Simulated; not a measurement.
System: chalcopyrite AgGaS2. Method: r²SCAN+rVV10 (PAW).

Numerical settings: plane-wave cutoff 560 eV, 8×8×8 k mesh, Fermi–Dirac smearing 0.01 eV, no spin polarisation, scalar-relativistic PAW data made under PBE.

Results at a series of volumes:

```json
[
 {"V (Å³/atom)": "20.363", "E − E_lowest (meV/atom)": "8.16", "P (GPa)": "3.21"},
 {"V (Å³/atom)": "20.788", "E − E_lowest (meV/atom)": "1.96", "P (GPa)": "1.51"},
 {"V (Å³/atom)": "21.212", "E − E_lowest (meV/atom)": "0.00", "P (GPa)": "-0.01"},
 {"V (Å³/atom)": "21.636", "E − E_lowest (meV/atom)": "1.84", "P (GPa)": "-1.36"},
 {"V (Å³/atom)": "22.060", "E − E_lowest (meV/atom)": "7.08", "P (GPa)": "-2.57"}
]
```

Estimate the bulk modulus from the pressures at 20.788 and 21.636 Å³/atom, and compare it with a fit to all energies.

B = −V dP/dV. Between V = 20.788 and 21.636 Å³/atom, dP/dV = (-1.36 − (1.51))/(21.636 − 20.788) = -3.38 GPa per Å³/atom; at the midpoint 21.212 Å³/atom this gives B ≈ 71.8 GPa. The third-order Birch–Murnaghan fit gives V0 = 21.211 Å³/atom, B0 = 71.7 GPa, B′ = 4.6, which lies within 1 % of that estimate.

Shape and atoms are relaxed at each volume.

Measured, for comparison: bulk modulus 67 GPa (temperature not stated, not corrected to a static lattice, our sources range from 60.0 to 72.2; as tabulated in Toher et al. (2017), arXiv:1611.05714). Computed (rounded) less measured: bulk modulus not scored (sources differ).

Note: the bulk modulus comes from volumes at which shape and atoms were relaxed.
